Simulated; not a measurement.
# Zinc-blende CdS (metastable phase): properties by level of theory

Reference values: lattice constant a 5.832 Å (measured, room temperature, not corrected to a static lattice, our sources range from 5.818 to 5.832; as tabulated in arXiv:1206.3780); band gap 2.48 eV (measured, 4 K, zero-point motion not removed, our sources range from 2.48 to 2.55; as tabulated in arXiv:1206.3780).

| level (code) | equilibrium lattice constant a (Å) | bulk modulus B0 (GPa) | band gap (eV) |
|---|---|---|---|
| LDA | [?] | 68.0 | [?] |
| PBE | 5.927 | 53.4 | 1.16 |
| PBE-D4 | [?] | [?] | 1.12 |
| B3LYP (VWN-RPA form) | 5.971 | 53.7 | 2.42 |
| r²SCAN0 | [?] | 63.9 | [?] |

Task: Fill in the missing entries.

Result: 
- LDA, equilibrium lattice constant a (Å): 5.757
- LDA, band gap (eV): 0.88
- PBE-D4, equilibrium lattice constant a (Å): 5.853
- PBE-D4, bulk modulus B0 (GPa): 59.1
- r²SCAN0, equilibrium lattice constant a (Å): 5.859
- r²SCAN0, band gap (eV): 3.08

Differences from the reference values (errors of the level alone only where the reference is corrected to a static lattice):

```
level                 lattice constant a (%)  band gap (eV)
--------------------  ----------------------  -------------
LDA                                    -1.29          -1.60
PBE                                    +1.63          -1.32
PBE-D4                                 +0.36          -1.36
B3LYP (VWN-RPA form)                   +2.38          -0.06
r²SCAN0                                +0.46          +0.60
```

Nearest: lattice constant a, not ranked (reference at room or unstated temperature); band gap, B3LYP (VWN-RPA form).

Computed values are for a static lattice. Levels without +SOC have no spin–orbit coupling; where heavier elements are present it shifts gaps, mostly down, and can invert bands.  Band gaps are at a measured cell (a = 5.818 Å), that of PBE-D4 at the level's own equilibrium cell; lattice constants and bulk moduli are from equation-of-state fits. Cutoffs and k meshes differ between the levels. The program's density-functional and Hartree–Fock values are scalar-relativistic unless marked +SOC, with PAW data made under PBE.

The program's density-functional and Hartree–Fock values are scalar-relativistic unless marked +SOC, with PAW data made under PBE.

Differences are worked out from the printed values.

Static lattice: no zero-point or thermal effects.
